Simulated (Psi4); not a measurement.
# C2H6 (ethane) at DSD-PBEP86/def2-SVPD

Aim: the vertical singlet–triplet gap of C2H6 (ethane) at DSD-PBEP86/def2-SVPD, from 2 runs. 

The calculation is run with Psi4 1.11.

4 further runs of the same task are left out: 2 that didn't finish, 2 set aside as unsound or not needed.

**Experimental background.**

Gas-phase NMR on pure $^{13}$C-enriched ethane at room temperature, extrapolated to zero density, gives absolute isotropic shieldings for $^{13}$C$_2$H$_6$ of $180.775 \pm 0.002$ ppm for carbon and $29.889 \pm 0.002$ ppm for hydrogen [1]. Both rest on adopted shieldings of liquid TMS, $186.37$ and $32.815$ ppm [1], so the absolute carbon scale is less certain than the quoted error suggests. The spin–spin couplings are $^1J(\mathrm{C,H}) = 124.98 \pm 0.03$ Hz, $^1J(\mathrm{C,C}) = 35.00 \pm 0.02$ Hz, $^2J(\mathrm{C,H}) = -4.79 \pm 0.02$ Hz and $^3J(\mathrm{H,H}) = 8.08 \pm 0.02$ Hz [1]. The last is an average over internal rotation, to be compared with a weighted mean of gauche and trans couplings. Earlier measurements quoted in the same paper differ from these couplings by up to about $0.6$ Hz [1].

The infrared bands come from ethane formed within ices, not from the gas. The CH$_3$ rock lies at $822$ cm$^{-1}$ in a UV-irradiated CH$_3$OH:CH$_4$ ice at 30 K [2]. In an ice grown from C$_2$H$_2$, CO and H on gold at 10 K, bands at $1371$ and $2882$ cm$^{-1}$ are assigned to $\nu_6$ and $\nu_5$ [3]. Ethane produced from acetic acid in xenon at 10 K absorbs at $2880$ and $2973$ cm$^{-1}$ [4]; the lower band agrees with the $\nu_5$ position to $2$ cm$^{-1}$. Against a static calculation at the equilibrium geometry, vibrational averaging lowers both shieldings, while the C–H stretching bands fall roughly $100$ cm$^{-1}$ or more below harmonic values, mostly through anharmonicity and only by about $10$ cm$^{-1}$ through the surroundings.

Sources

[1] "Gas-Phase Studies of NMR Shielding and Indirect Spin–Spin Coupling in 13C-Enriched Ethane and Ethylene" (2024, doi:10.3390/molecules29184460)
[2] "Formation rates of complex organics in UV irradiated CH3OH-rich ices I: Experiments" (2009, arXiv:0908.1169)
[3] "Formation of interstellar propanal and 1-propanol ice: a pathway involving solid-state CO hydrogenation" (2019, arXiv:1905.07801)
[4] "UV-photoprocessing of acetic acid (CH3COOH)-bearing interstellar ice analogs" (2023, arXiv:2312.01845)

The runs below aren't set against these values.

## 1. Starting point

The species is C2H6 (8 atoms), meant as a singlet with charge 0. As SMILES, `CC`. The coordinates come from a PBE0-D4/def2-TZVP relaxation.

Bond lengths: C1–C2 1.519 Å, C1–H3 1.093 Å, C1–H4 1.093 Å, C1–H5 1.093 Å, C2–H6 1.093 Å, C2–H7 1.093 Å, C2–H8 1.093 Å. Some angles: C1–C2–H6 111.4°, C1–C2–H7 111.4°, C1–C2–H8 111.4°, C2–C1–H3 111.4°, C2–C1–H4 111.4°, C2–C1–H5 111.4°, H6–C2–H7 107.5°, H6–C2–H8 107.5°, H7–C2–H8 107.5°, H3–C1–H4 107.5°.

## 2. The energy at DSD-PBEP86/def2-SVPD

File c2h6.xyz:

```xyz
8
C2H6
C     -0.326800     0.132200    -0.672500
C      0.326800    -0.132200     0.672500
H      0.070500    -0.529600    -1.445900
H     -1.407100    -0.025700    -0.629000
H     -0.158600     1.160200    -1.002400
H     -0.070400     0.529600     1.445900
H      1.407100     0.025600     0.628900
H      0.158500    -1.160100     1.002500
```

File calc.py:

```python
import psi4

psi4.set_memory(1600000000)
psi4.set_num_threads(1)
psi4.core.set_output_file('run.log', False)

with open('c2h6.xyz') as f:
    atoms = ''.join(f.readlines()[2:])
mol = psi4.geometry('0 1\n' + atoms + 'symmetry c1\nno_reorient\nno_com')

psi4.set_options({
    'puream': True,
    'e_convergence': 1e-09,
    'd_convergence': 1e-08,
    'scf_type': 'pk',
    'dft_radial_points': 99,
    'dft_spherical_points': 590,
    'num_frozen_docc': 2,
})

E = psi4.energy("dsd-pbep86/def2-SVPD", molecule=mol)
print('E =', round(E, 9))
```

Started as:

```sh
$ python calc.py
```

run.log:

```text
[...]
  Running in c1 symmetry.
[...]
  Nuclear repulsion =   42.328529513041303
[...]
  Multiplicity = 1
[...]
  Nalpha       = 9
  Nbeta        = 9
[...]
    Number of basis functions: 88
[...]
   @RKS iter   1:   -79.30602334707193   -4.09853e-01   4.98209e-03 ADIIS/DIIS
[...]
   @RKS iter   8:   -79.41606675142322   -3.11786e-11   7.54970e-09 DIIS
[...]
    Orbital Energies [Eh]
    ---------------------
    Doubly Occupied:
       1A    -10.850309     2A    -10.849885     3A     -0.924411
       4A     -0.759769     5A     -0.545660     6A     -0.545643
       7A     -0.469707     8A     -0.439153     9A     -0.439129
[...]
  @RKS Final Energy:   -79.41606675142322
   => Energetics <=
    Nuclear Repulsion Energy =             42.3285295130413033
    One-Electron Energy =                -189.1719539299614610
    Two-Electron Energy =                  71.1604504544683181
    DFT Exchange-Correlation Energy =      -3.7330927889713794
    Empirical Dispersion Energy =           0.0000000000000000
    VV10 Nonlocal Energy =                  0.0000000000000000
    Total Energy =                        -79.4160667514232159
[...]
 Multipole Moments:
 ------------------------------------------------------------------------------------
     Multipole            Electronic (a.u.)      Nuclear  (a.u.)        Total (a.u.)
 ------------------------------------------------------------------------------------
 L = 1.  Multiply by 2.5417464519 to convert [e a0] to [Debye]
 Dipole X            :         -0.0000066            0.0000000           -0.0000066
 Dipole Y            :         -0.0000109           -0.0000000           -0.0000109
 Dipole Z            :          0.0000228            0.0000000            0.0000228
 Magnitude           :                                                    0.0000262
[...]
```

On the terminal:

```text
Memory set to   1.490 GiB by Python driver.
  Threads set to 1 by Python driver.
E = -79.584200098
```

Wall time 14 s (1 thread of Intel Xeon Platinum 8488C (Sapphire Rapids), shared host); peak memory 0.91 GiB.

## 3. The triplet

File calc.inp:

```
memory 1600 MB

molecule molecule1 {
  0 3
  C
  C 1 R2
  H 1 R3 2 A3
  H 1 R4 3 A4 2 D4
  H 1 R5 4 A5 3 D5
  H 2 R6 1 A6 4 D6
  H 2 R7 6 A7 1 D7
  H 2 R8 7 A8 6 D8

  R2 = 1.518593
  R3 = 1.092691
  A3 = 111.40401
  R4 = 1.092645
  A4 = 107.4662
  D4 = -122.30675
  R5 = 1.092662
  A5 = 107.46822
  D5 = 115.39684
  R6 = 1.092655
  A6 = 111.40719
  D6 = -60.00312
  R7 = 1.092634
  A7 = 107.46876
  D7 = 122.30571
  R8 = 1.092613
  A8 = 107.47054
  D8 = -115.39118
  symmetry c1
  no_reorient
  no_com
}

set reference uks
set puream true
set e_convergence 1e-09
set d_convergence 1e-08
set scf_type pk
set dft_radial_points 99
set dft_spherical_points 590
set num_frozen_docc 2
set maxiter 200

e, wfn = energy('dsd-pbep86/def2-SVPD', return_wfn=True)
```

Started as:

```sh
$ psi4 -i calc.inp -o calc.out -n 1
```

calc.out:

```text
[...]
  Running in c1 symmetry.
[...]
  Nuclear repulsion =   42.328531677924381
[...]
  Multiplicity = 3
[...]
  Nalpha       = 10
  Nbeta        = 8
[...]
    Number of basis functions: 88
[...]
   @UKS iter   1:   -78.99553808608050   -9.93671e-02   3.61292e-03 DIIS/ADIIS
[...]
   @UKS iter  38:   -79.06328442408773   -3.48876e-11   8.36556e-09 DIIS
[...]
   @S^2 Observed:                2.010600812E+00
[...]
    Orbital Energies [Eh]
    ---------------------
    Alpha Occupied:
       1A    -10.953927     2A    -10.953486     3A     -1.040341
       4A     -0.886367     5A     -0.675489     6A     -0.634272
       7A     -0.598295     8A     -0.558133     9A     -0.525645
      10A     -0.083706
    Alpha Virtual:
      11A      0.053936    12A      0.093790    13A      0.107938
      14A      0.128351    15A      0.130517    16A      0.163370
      17A      0.176963    18A      0.181279    19A      0.195818
      20A      0.208434    21A      0.211062    22A      0.261084
      23A      0.261593    24A      0.312103    25A      0.322459
[...]
  @UKS Final Energy:   -79.06328442408773
   => Energetics <=
    Nuclear Repulsion Energy =             42.3285316779243814
    One-Electron Energy =                -187.3087485760756294
    Two-Electron Energy =                  69.5885358153595348
    DFT Exchange-Correlation Energy =      -3.6716033412960174
    Empirical Dispersion Energy =           0.0000000000000000
    VV10 Nonlocal Energy =                  0.0000000000000000
    Total Energy =                        -79.0632844240877262
[...]
 Multipole Moments:
 ------------------------------------------------------------------------------------
     Multipole            Electronic (a.u.)      Nuclear  (a.u.)        Total (a.u.)
 ------------------------------------------------------------------------------------
 L = 1.  Multiply by 2.5417464519 to convert [e a0] to [Debye]
 Dipole X            :          0.0000250            0.0000000            0.0000250
 Dipole Y            :          0.0001667           -0.0000004            0.0001663
 Dipole Z            :         -0.0004106           -0.0000002           -0.0004108
 Magnitude           :                                                    0.0004439
[...]
```

Run time: 67 s. Hardware: 1 thread of Intel Xeon Platinum 8488C (Sapphire Rapids), shared host; peak memory 0.91 GiB.

## 4. Outcome

At DSD-PBEP86/def2-SVPD, 2 core orbitals frozen:

| quantity | value |
| --- | --- |
| singlet: total energy | -79.58420 Eh |
| singlet: HOMO energy (SCF part's orbitals) | -11.95 eV |
| singlet: LUMO energy (SCF part's orbitals) | 2.13 eV |
| singlet: HOMO–LUMO gap (SCF part's orbitals) | 14.08 eV |
| triplet: total energy | -79.23769 Eh |
| triplet: HOMO energy (SCF part's orbitals) (highest over α and β) | -2.28 eV |
| triplet: ⟨S²⟩ | 2.011 |
| vertical energy of the triplet above the singlet | 9.429 eV |

What this shows: At this shape the triplet lies 9.43 eV (910 kJ/mol) above the singlet.
